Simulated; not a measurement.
In the unnamed program at the PBEsol level (PAW), BaTiO3 in the cubic perovskite structure (Pm-3m) relaxes to a = 3.970 Å. Ba has 12 nearest neighbours from 2.81 Å (cuboctahedral); Ti has 6 nearest neighbours from 1.99 Å (octahedral). Its formation energy from the elements is -3.18 eV/atom, with no fitted shifts.

The Kohn–Sham gap is 1.82 eV (indirect). The valence maximum lies at R and the conduction minimum at Γ. HSE06 on the same cell gives 3.26 eV. Gap from PBEsol with spin–orbit coupling: 1.80 eV.

The bulk modulus is 180 GPa. The relaxed-ion elastic constants in GPa are C11 = 319, C12 = 111, C44 = 126. The elastic constants imply a Debye temperature near 617 K. Perturbation theory gives ε∞ = 6.73. Born charges are Ba +2.78, Ti +7.34, O -3.37 e.

Measured, for comparison: gap (eV) 3.20 [temperature not stated; as given in Yu-ichiro Matsushita, Kazuma Nakamura, Atsushi Oshiyama, Physical Review B (2011), arXiv:1104.2769] against 1.82 (1.80 with spin–orbit coupling); HSE06 3.26; a (Å) 4.001 [high temperature; as given in Yubo Zhang, Jianwei Sun, John P. Perdew et al., Physical review. B. (2017), arXiv:1702.04817] against 3.970; B₀ (GPa) 162 [temperature not stated; as given in Yu-ichiro Matsushita, Kazuma Nakamura, Atsushi Oshiyama, Physical Review B (2011), arXiv:1104.2769] against 180. The calculation is for a static lattice.

This is a known high-temperature phase of the composition, computed here at zero pressure and temperature. The cell was relaxed with PBEsol under the symmetry of its start; its stability against distortions is not shown here. The run is not spin-polarised. The references are the lowest solids computed at this level, not always the standard phases (solids in place of the gases). Spin–orbit coupling is left out wherever it is not named.

Potentials: the earlier of the program's two PAW sets. The files were generated under PBE; for other functionals the program regenerates the frozen cores, and for LDA and PBEsol the local potential too.
